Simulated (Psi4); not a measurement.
**CH6Si (SMILES C[SiH3]): B3LYP/6-31G(d) (spherical functions)**

Aim: the energy change on altering one bond length of CH6Si at B3LYP/6-31G* (spherical functions), from 2 runs. 

Program for the calculation: Psi4 1.11.

2 further runs of the same task are left out: 2 that didn't finish.

**Measured values to compare with.**

NIST CCCBDB quotes, for the gas: dipole moment 0.74 D.

How close the calculation comes is told below.

## 1. The system as given

CH6Si has 8 atoms, charge 0, and is taken as a singlet. SMILES: `C[SiH3]`. The coordinates come from a PBE0-D4/def2-TZVP relaxation.

Bond lengths: C1–Si2 1.871 Å, C1–H3 1.092 Å, C1–H4 1.092 Å, C1–H5 1.092 Å, Si2–H6 1.488 Å, Si2–H7 1.488 Å, Si2–H8 1.488 Å. Some angles: C1–Si2–H6 110.7°, C1–Si2–H7 110.7°, C1–Si2–H8 110.7°, Si2–C1–H3 110.8°, Si2–C1–H4 110.8°, Si2–C1–H5 110.8°, H6–Si2–H7 108.2°, H6–Si2–H8 108.2°, H7–Si2–H8 108.2°, H3–C1–H4 108.1°.

## 2. The energy at B3LYP/6-31G(d) (spherical functions)

Contents of ch6si.inp:

```
memory 2.2 GB

molecule geom {
  0 1
  C     -0.181500     0.239740    -0.940300
  Si     0.162420    -0.214550     0.841500
  H     -1.240470     0.112510    -1.175580
  H      0.395470    -0.391420    -1.619800
  H      0.086600     1.280720    -1.133860
  H     -0.624960     0.646220     1.765390
  H      1.605560    -0.040010     1.159870
  H     -0.203110    -1.633210     1.102780
  symmetry c1
}

set {
  puream               true
  e_convergence        1e-09
  d_convergence        1e-08
  scf_type             pk
  dft_radial_points    99
  dft_spherical_points 590
}

e, wfn = energy('b3lyp/6-31G*', return_wfn=True)
oeprop(wfn, 'DIPOLE', 'QUADRUPOLE', 'MAYER_INDICES')
```

On the command line:

```
$ psi4 -i ch6si.inp -o ch6si.out -n 1
```

ch6si.out:

```text
[...]
  Running in c1 symmetry.
[...]
  Nuclear repulsion =   62.848655984179004
[...]
  Multiplicity = 1
[...]
  Nalpha       = 13
  Nbeta        = 13
[...]
    Number of basis functions: 44
[...]
   @RKS iter   1:  -331.01006418206663   -3.29833e-01   1.36643e-02 ADIIS/DIIS
[...]
   @RKS iter   9:  -331.20824029636879   -2.21689e-12   2.49814e-09 DIIS
[...]
    Orbital Energies [Eh]
    ---------------------
    Doubly Occupied:
       1A    -66.103916     2A    -10.163854     3A     -5.268045
       4A     -3.625843     5A     -3.625843     6A     -3.625222
       7A     -0.701832     8A     -0.518377     9A     -0.412393
      10A     -0.412391    11A     -0.333557    12A     -0.333556
      13A     -0.324971
[...]
  @RKS Final Energy:  -331.20824029636879
   => Energetics <=
    Nuclear Repulsion Energy =             62.8486559841790040
    One-Electron Energy =                -580.7275654411394044
    Two-Electron Energy =                 209.7531047436809786
    DFT Exchange-Correlation Energy =     -23.0824355830893566
    Empirical Dispersion Energy =           0.0000000000000000
    VV10 Nonlocal Energy =                  0.0000000000000000
    Total Energy =                       -331.2082402963687855
[...]
 Multipole Moments:
 ------------------------------------------------------------------------------------
     Multipole            Electronic (a.u.)      Nuclear  (a.u.)        Total (a.u.)
 ------------------------------------------------------------------------------------
 L = 1.  Multiply by 2.5417464519 to convert [e a0] to [Debye]
 Dipole X            :          0.2109079           -0.2712066           -0.0602987
 Dipole Y            :         -0.2786483            0.3582950            0.0796467
 Dipole Z            :          1.0929138           -1.4052898           -0.3123760
 Magnitude           :                                                    0.3279608
 L = 2.  Multiply by 1.3450342976 to convert [e a0^2] to [Debye ang]
 Quadrupole XX       :        -35.5910661           18.6564250          -16.9346411
 Quadrupole XY       :          3.5600259           -3.5573690            0.0026569
[...]
```

Run time: 11 s. Hardware: 1 thread of Intel Xeon Platinum 8259CL at 2.50GHz (Skylake/Cascade Lake), shared host; peak memory 0.78 GiB.

## 3. The distorted shape, same level

Contents of ch6si.xyz:

```xyz
8
CH6Si
C     -0.456629     0.603163    -2.365704
Si     0.162420    -0.214550     0.841500
H     -1.515599     0.475933    -2.600984
H      0.120341    -0.027997    -3.045204
H     -0.188529     1.644143    -2.559264
H     -0.624960     0.646220     1.765390
H      1.605560    -0.040010     1.159870
H     -0.203110    -1.633210     1.102780
```

Contents of job.py:

```python
import psi4

psi4.set_memory(2200000000)
psi4.set_num_threads(1)
psi4.core.set_output_file('output.dat', False)

with open('ch6si.xyz') as f:
    atoms = ''.join(f.readlines()[2:])
molecule = psi4.geometry('0 1\n' + atoms + 'symmetry c1')

options = {'basis': '6-31G*', 'reference': 'rks', 'puream': True, 'e_convergence': 1e-09, 'd_convergence': 1e-08, 'scf_type': 'pk', 'dft_radial_points': 99, 'dft_spherical_points': 590}
psi4.set_options(options)

e_tot, wfn = psi4.energy('b3lyp', molecule=molecule, return_wfn=True)
psi4.oeprop(wfn, 'DIPOLE', 'MAYER_INDICES', 'LOWDIN_CHARGES', title='B3LYP')
print('E =', round(e_tot, 9))
```

On the command line:

```
$ python job.py
```

output.dat:

```text
[...]
  Running in c1 symmetry.
[...]
  Nuclear repulsion =   47.463556440620991
[...]
  Multiplicity = 1
[...]
  Nalpha       = 13
  Nbeta        = 13
[...]
    Number of basis functions: 44
[...]
   @RKS iter   1:  -330.72204785640372   -4.46715e-01   1.61184e-02 ADIIS/DIIS
[...]
   @RKS iter  11:  -331.06734538871495   -2.82512e-11   5.35931e-09 DIIS
[...]
    Orbital Energies [Eh]
    ---------------------
    Doubly Occupied:
       1A    -66.142874     2A    -10.200419     3A     -5.302895
       4A     -3.662314     5A     -3.659655     6A     -3.659654
       7A     -0.671284     8A     -0.536319     9A     -0.394172
      10A     -0.394170    11A     -0.357902    12A     -0.357901
      13A     -0.224298
[...]
  @RKS Final Energy:  -331.06734538871495
   => Energetics <=
    Nuclear Repulsion Energy =             47.4635564406209909
    One-Electron Energy =                -549.5462816417050362
    Two-Electron Energy =                 193.9497243486828495
    DFT Exchange-Correlation Energy =     -22.9343445363138159
    Empirical Dispersion Energy =           0.0000000000000000
    VV10 Nonlocal Energy =                  0.0000000000000000
    Total Energy =                       -331.0673453887150117
[...]
 Multipole Moments:
 ------------------------------------------------------------------------------------
     Multipole            Electronic (a.u.)      Nuclear  (a.u.)        Total (a.u.)
 ------------------------------------------------------------------------------------
 L = 1.  Multiply by 2.5417464519 to convert [e a0] to [Debye]
 Dipole X            :          0.5243975           -0.5378603           -0.0134628
 Dipole Y            :         -0.6927377            0.7105228            0.0177851
 Dipole Z            :          2.7170248           -2.7867843           -0.0697594
 Magnitude           :                                                    0.0732389
[...]
```

Standard output:

```text
E = -331.067345389
```

Run time: 12 s. Hardware: 1 thread of Intel Xeon Platinum 8259CL at 2.50GHz (Skylake/Cascade Lake), shared host; peak memory 0.71 GiB.

## 4. What came out

Level: B3LYP/6-31G* (spherical functions).

| quantity | value |
| --- | --- |
| first shape: total energy | -331.20824 Eh |
| first shape: dipole moment | 0.83 D |
| first shape: HOMO energy | -8.84 eV |
| first shape: LUMO energy | 1.13 eV |
| first shape: HOMO–LUMO gap | 9.97 eV |
| distorted shape: total energy | -331.06735 Eh |
| distorted shape: dipole moment | 0.19 D |
| distorted shape: HOMO energy | -6.10 eV |
| distorted shape: LUMO energy | -2.95 eV |
| distorted shape: HOMO–LUMO gap | 3.15 eV |
| energy change with the C1–Si2 bond stretched from 1.871 to 3.367 Å | 3.834 eV |

**Reading.** One bond (distorted shape) is far stretched, which a spin-restricted single reference describes badly; a broken-symmetry solution may lie lower. With the C1–Si2 bond stretched from 1.871 to 3.367 Å the energy rises by 3.83 eV (88 kcal/mol). The first shape isn't relaxed at this level, so the change isn't measured from a minimum. A restricted reference can't describe the breaking bond well at this length. Experiment gives 0.74 D for the dipole moment (NIST CCCBDB), so the computed value is 0.09 D (13 %) too high.
